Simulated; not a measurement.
In plane-wave PAW r²SCAN, GeO2 in the rutile structure (P4_2/mnm) relaxes to a = 4.412 Å, c = 2.871 Å. Ge has 6 nearest neighbours from 1.88 Å (octahedral); O has 3 nearest neighbours from 1.88 Å (trigonal planar). Against the elements it lies at -1.78 eV/atom, with no fitted shifts.

It is gapped at this level: 2.49 eV (direct). The valence maximum lies at Γ and the conduction minimum at Γ.

Measured, for comparison: gap (eV) 4.68 [direct (forbidden), UV absorption; temperature not stated; as given in Kelsey A. Mengle, Sieun Chae, Emmanouil Kioupakis, Journal of Applied Physics (2019), arXiv:1905.10301] against 2.49 (no spin–orbit coupling); a (Å) 4.397 [temperature not stated; as given in Shoichiro Saito, Tomoya Ono, Japanese Journal of Applied Physics (2011), arXiv:1008.4998] against 4.412; c (Å) 2.862 [room temperature; as given in Zenji Hiroi, Progress in Solid State Chemistry (2015), arXiv:1503.02262] against 2.871. The calculation is for a static lattice.

The r²SCAN relaxation kept the symmetry of its start. The references are the lowest solids computed at this level, not always the standard phases (solids in place of the gases). Scalar-relativistic: spin–orbit coupling is off unless named, which matters more the heavier the elements.

Potentials: the earlier of the program's two PAW sets. The files were generated under PBE; for other functionals the program regenerates the frozen cores, and for LDA and PBEsol the local potential too.
